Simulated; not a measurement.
Chalcopyrite AgAlSe2, treated with r²SCAN-D4 (PAW).

Numerical settings: plane-wave cutoff 560 eV, 8×8×8 k mesh, Fermi–Dirac smearing 0.01 eV, no spin polarisation, scalar-relativistic PAW data made under PBE.

Cell (relaxed at this level):

```xyz
8
Lattice="-2.9906 2.9906 5.4364 2.9906 -2.9906 5.4364 2.9906 2.9906 -5.4364" Properties=species:S:1:pos:R:3 pbc="T T T"
Al     0.0000     0.0000     5.4364
Al     2.9906     0.0000     2.7182
Ag     0.0000     0.0000     0.0000
Ag     0.0000     2.9906     2.7182
Se     1.2748     1.4953     6.7956
Se     1.4953    -1.2748     4.0773
Se     1.7158     1.4953     1.3591
Se     1.4953     4.2654    -1.3591
```

What does this level give for the bulk modulus, band gap and pressure derivative B′ of the bulk modulus?


bulk modulus: 61.0 GPa
band gap: 1.82 eV
pressure derivative B′ of the bulk modulus: 4.6

Measured, for comparison: band gap 2.55 eV (temperature not stated, no zero-point or thermal correction, direct or pseudo-direct at Γ; as tabulated in Ghosh et al. (2024), arXiv:2401.16805).

Note: the bulk modulus comes from volumes at which shape and atoms were relaxed.

Spin–orbit coupling is not included.

Static lattice: no zero-point or thermal effects.

It cost very roughly 50 core-minutes of CPU time.

The program is a quantum-chemistry and plane-wave code.
